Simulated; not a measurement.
For zinc-blende GaAs, PBEsol-D3(BJ) (plane waves, PAW) gives:

```
Property                     Result
-------------------  --------------
lattice parameter a         5.603 Å
bulk modulus B0            74.8 GPa
formation enthalpy   -0.274 eV/atom
```

What does Hartree–Fock (PAW) give for the same quantities?


- lattice constant a: 5.755 Å (increases by 2.7 %)
- bulk modulus: 79.5 GPa (goes up by 6.3 %)
- formation enthalpy: -0.790 eV/atom (moves by -0.516 eV/atom)

The formation enthalpies are taken against α-Ga and layered (A7) As, each relaxed at the same level. Hartree–Fock lacks dispersion and hardly binds the layers of As: they drift apart to 42.6 Å³/atom, and the semimetal becomes an insulator. Its formation enthalpy is therefore against a poorly described element.

For comparison: lattice constant a 5.64 Å (measured, static lattice: zero-point anharmonic expansion removed; as tabulated in Mejia-Rodriguez and Trickey (2018), arXiv:1807.09216); bulk modulus 76.7 GPa (measured, 0 K value with the zero-point phonon effect removed; as tabulated in Mejia-Rodriguez and Trickey (2018), arXiv:1807.09216); formation enthalpy -0.37 eV/atom (measured, 298 K, no zero-point or thermal correction, our sources range from -0.384 to -0.368; as tabulated in Zhang et al. (2018), doi:10.1038/s41524-018-0065-z).

Changes are worked out from the printed values.

Unless a cell is named, each level is at its own relaxed cell (PBEsol-D3(BJ) 21.99, Hartree–Fock 23.82 Å³/atom).

The program's density-functional and Hartree–Fock values are scalar-relativistic unless marked +SOC, with PAW data made under PBE.
